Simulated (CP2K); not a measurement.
# C3H5N (propanenitrile): PM6

Aim: the energy change on altering one bond length of C3H5N (propanenitrile) at PM6, from 2 runs. 

Program for the calculation: CP2K 2026.2.

9 further runs of the same task are left out: 5 that didn't finish, 4 set aside as unsound or not needed.

**Experimental background.**

NIST CCCBDB quotes, for the gas: dipole moment 4.02 D.

The results are compared with them further down.

## Step 1: Starting point

The species is C3H5N (9 atoms), meant as a singlet with charge 0. SMILES: `CCC#N`. Geometry: relaxed at PBE0-D4/def2-TZVP.

Bond lengths: C1–C2 1.525 Å, C2–C3 1.455 Å, C3–N4 1.149 Å, C1–H5 1.091 Å, C1–H6 1.091 Å, C1–H7 1.091 Å, C2–H8 1.094 Å, C2–H9 1.094 Å. Some angles: C1–C2–C3 112.5°, C2–C3–N4 179.0°, C1–C2–H8 110.8°, C1–C2–H9 110.8°, C3–C2–H8 107.9°, C3–C2–H9 108.0°, C2–C1–H5 110.9°, C2–C1–H6 109.9°, C2–C1–H7 110.9°, H8–C2–H9 106.7°.

## Step 2: A single-point energy at PM6

The input, molecule.pdb:

```
HETATM    1 C    MOL A   1      -0.407   0.828  -0.438  1.00  0.00           C
HETATM    2 C    MOL A   1      -0.117  -0.318   0.526  1.00  0.00           C
HETATM    3 C    MOL A   1       0.981  -1.160   0.075  1.00  0.00           C
HETATM    4 N    MOL A   1       1.850  -1.813  -0.297  1.00  0.00           N
HETATM    5 H    MOL A   1      -0.678   0.449  -1.424  1.00  0.00           H
HETATM    6 H    MOL A   1      -1.234   1.430  -0.060  1.00  0.00           H
HETATM    7 H    MOL A   1       0.466   1.472  -0.551  1.00  0.00           H
HETATM    8 H    MOL A   1      -0.999  -0.953   0.650  1.00  0.00           H
HETATM    9 H    MOL A   1       0.137   0.065   1.519  1.00  0.00           H
END
```

The input, qs.inp:

```
&GLOBAL
   PROJECT_NAME qs
   RUN_TYPE ENERGY
   PRINT_LEVEL MEDIUM
&END GLOBAL

&FORCE_EVAL
   METHOD QS
   &DFT
      &QS
         METHOD PM6
         EPS_DEFAULT 1.0E-10
         &SE
            &COULOMB
               CUTOFF [angstrom] 50
               RC_RANGE [angstrom] 0
            &END COULOMB
            &EXCHANGE
               CUTOFF [angstrom] 50
               RC_RANGE [angstrom] 0
            &END EXCHANGE
         &END SE
      &END QS
      &POISSON
         PERIODIC NONE
         POISSON_SOLVER ANALYTIC
      &END POISSON
      &SCF
         SCF_GUESS ATOMIC
         EPS_SCF 1.0E-06
         MAX_SCF 150
         &DIAGONALIZATION
            ALGORITHM STANDARD
         &END DIAGONALIZATION
         &MIXING
            METHOD DIRECT_P_MIXING
            ALPHA 0.4
         &END MIXING
      &END SCF
      &PRINT
         &MOMENTS
            PERIODIC F
            REFERENCE COM
            MAX_MOMENT 1
         &END MOMENTS
         &MO ON
            ENERGIES T
            OCCUPATION_NUMBERS T
            NDIGITS 6
            &EACH
               QS_SCF 0
            &END EACH
            ADD_LAST NUMERIC
         &END MO
         &HIRSHFELD OFF
         &END HIRSHFELD
      &END PRINT
   &END DFT
   &SUBSYS
      &CELL
         ABC 15.1 15.3 14.9
         PERIODIC NONE
      &END CELL
      &TOPOLOGY
         COORD_FILE_NAME molecule.pdb
         COORD_FILE_FORMAT PDB
         CONN_FILE_FORMAT OFF
         &CENTER_COORDINATES
         &END CENTER_COORDINATES
      &END TOPOLOGY
   &END SUBSYS
&END FORCE_EVAL
```

Started as:

```bash
OMP_NUM_THREADS=1 cp2k.psmp qs.inp > qs.out
```

Output, shortened:

```text
CP2K| version string:                                       CP2K version 2026.2
[...]
 GLOBAL| Method name                                                        CP2K
[...]
 GLOBAL| Run type                                                         ENERGY
[...]
                             - Atoms:                                          9
[...]
                             - Spherical basis functions:                     21
[...]
 Number of electrons:                                                         22
[...]
     1 P_Mix/Diag. 0.40E+00    0.0     0.77637456       -16.0917656708 -1.61E+01
[...]
    16 DIIS/Diag.  0.20E-06    0.0     0.00000057       -22.5823061816 -1.64E-11
  *** SCF run converged in    16 steps ***
  Core-core repulsion energy [eV]:                           1319.91555239916897
  Core Hamiltonian energy [eV]:                              -975.62487694866093
  Two-electron integral energy [eV]:                        -1917.57295464651293
  Electronic energy [eV]:                                   -1934.41135427191739
  Total energy [eV]:                                         -614.49580187274842
  Atomic reference energy [eV]:                               615.21937335019106
  Heat of formation [kcal/mol]:                                16.68595598738796
[...]
 SE_DIPOLE| Moment [Debye]          2.79482612      -2.23030581      -1.04504281
 SE_DIPOLE| Derivative [a.u.]       0.00000000       0.00000000       0.00000000
 ENERGY| Total FORCE_EVAL ( QS ) energy [hartree]            -22.582306181561293
[...]
```

Wall time 0.22 s (1 thread of Arm Neoverse V2, shared host).

## Step 3: The distorted shape at the same level

The input, molecule.pdb:

```
HETATM    1 C    MOL A   1      -0.450   1.000  -0.583  1.00  0.00           C
HETATM    2 C    MOL A   1      -0.117  -0.318   0.526  1.00  0.00           C
HETATM    3 C    MOL A   1       0.981  -1.160   0.075  1.00  0.00           C
HETATM    4 N    MOL A   1       1.850  -1.813  -0.297  1.00  0.00           N
HETATM    5 H    MOL A   1      -0.721   0.621  -1.569  1.00  0.00           H
HETATM    6 H    MOL A   1      -1.277   1.602  -0.205  1.00  0.00           H
HETATM    7 H    MOL A   1       0.423   1.644  -0.695  1.00  0.00           H
HETATM    8 H    MOL A   1      -0.999  -0.953   0.650  1.00  0.00           H
HETATM    9 H    MOL A   1       0.137   0.065   1.519  1.00  0.00           H
END
```

The input, run.inp:

```
&GLOBAL
  PROJECT run
  RUN_TYPE ENERGY
  PRINT_LEVEL MEDIUM
&END

&FORCE_EVAL
  METHOD QUICKSTEP
  &DFT
    &QS
      METHOD PM6
      EPS_DEFAULT 1.0E-10
      &SE
        &COULOMB
          CUTOFF [angstrom] 50
          RC_RANGE [angstrom] 0
        &END
        &EXCHANGE
          CUTOFF [angstrom] 50
          RC_RANGE [angstrom] 0
        &END
      &END
    &END
    &POISSON
      PERIODIC NONE
      POISSON_SOLVER ANALYTIC
    &END
    &SCF
      SCF_GUESS ATOMIC
      EPS_SCF 1.0E-06
      MAX_SCF 150
      &DIAGONALIZATION
        ALGORITHM STANDARD
      &END
      &MIXING
        METHOD DIRECT_P_MIXING
        ALPHA 0.4
      &END
    &END
    &PRINT
      &MOMENTS
        PERIODIC F
        REFERENCE COM
        MAX_MOMENT 1
      &END
      &MO ON
        ENERGIES T
        OCCUPATION_NUMBERS T
        NDIGITS 6
        &EACH
          QS_SCF 0
        &END
        ADD_LAST NUMERIC
      &END
      &HIRSHFELD OFF
      &END
    &END
  &END
  &SUBSYS
    &CELL
      ABC 15.1 15.5 15.1
      PERIODIC NONE
    &END
    &TOPOLOGY
      COORD_FILE_NAME molecule.pdb
      COORD_FILE_FORMAT PDB
      CONN_FILE_FORMAT OFF
      &CENTER_COORDINATES
      &END
    &END
  &END
&END
```

Started as:

```bash
OMP_NUM_THREADS=1 cp2k.psmp -i run.inp > run.out 2>&1
```

Output, shortened:

```text
CP2K| version string:                                       CP2K version 2026.2
[...]
 GLOBAL| Method name                                                        CP2K
[...]
 GLOBAL| Run type                                                         ENERGY
[...]
                             - Atoms:                                          9
[...]
                             - Spherical basis functions:                     21
[...]
 Number of electrons:                                                         22
[...]
     1 P_Mix/Diag. 0.40E+00    0.0     0.77452719       -16.1864279869 -1.62E+01
[...]
    16 DIIS/Diag.  0.23E-06    0.0     0.00000099       -22.5587869717 -1.70E-11
  *** SCF run converged in    16 steps ***
  Core-core repulsion energy [eV]:                           1281.16338510095170
  Core Hamiltonian energy [eV]:                              -972.28528100104040
  Two-electron integral energy [eV]:                        -1845.46783144806977
  Electronic energy [eV]:                                   -1895.01919672507529
  Total energy [eV]:                                         -613.85581162412370
  Atomic reference energy [eV]:                               615.21937335019106
  Heat of formation [kcal/mol]:                                31.44448289706290
[...]
 SE_DIPOLE| Moment [Debye]          2.80916615      -2.33584143      -0.94079027
 SE_DIPOLE| Derivative [a.u.]       0.00000000       0.00000000       0.00000000
 ENERGY| Total FORCE_EVAL ( QS ) energy [hartree]            -22.558786971660084
[...]
```

It took 0.22 s on 1 thread of Arm Neoverse V2, shared host.

## Step 4: Summary of results

At PM6:

| quantity | value |
| --- | --- |
| first shape: total energy | -22.58231 Eh |
| first shape: dipole moment | 3.73 D |
| first shape: HOMO energy | -12.40 eV |
| first shape: heat of formation | 16.7 kcal/mol |
| distorted shape: total energy | -22.55879 Eh |
| distorted shape: dipole moment | 3.77 D |
| distorted shape: HOMO energy | -12.32 eV |
| distorted shape: heat of formation | 31.4 kcal/mol |
| energy change with the C1–C2 bond stretched from 1.525 to 1.754 Å | 0.640 eV |

What this shows: With the C1–C2 bond stretched from 1.525 to 1.754 Å the energy rises by 0.64 eV (14.8 kcal/mol). The first shape isn't relaxed at this level, so the change isn't measured from a minimum. Experiment gives 4.02 D for the dipole moment (NIST CCCBDB), so the computed value is 0.29 D (7 %) too low.
